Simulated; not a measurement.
A calculation on rock-salt NaI returned lattice constant a 6.360 Å, formation enthalpy -1.310 eV/atom.

For reference: lattice constant a 6.409 Å (measured, low temperature, zero-point motion not removed; as tabulated in Doll and Stoll (1998), arXiv:cond-mat/9801031); formation enthalpy -1.492 eV/atom (measured, 298 K, copied from a table, unchecked, not corrected to a static lattice; as tabulated in NASA TM-4513).

Problem. Which level of theory produced these numbers?
A) PBE-D4
B) LDA
C) rVV10
D) PBE-D3(BJ)

Solution. D, PBE-D3(BJ)

The others give: LDA 6.260 Å, -1.272 eV/atom; rVV10 6.432 Å, -1.300 eV/atom; PBE-D4 6.408 Å, -1.270 eV/atom. The PBE-D4 formation enthalpy carries a warning that, in one of the relaxed cells behind it, a distance lies near a switch of the dispersion term, which can move that cell; the PBE-D4 relaxation of NaI itself gave no such warning.

Unless a cell is named, each level is at its own relaxed cell (LDA 30.66, PBE-D3(BJ) 32.16, PBE-D4 32.89, rVV10 33.26 Å³/atom).

The program's density-functional and Hartree–Fock values are scalar-relativistic unless marked +SOC, with PAW data made under PBE.
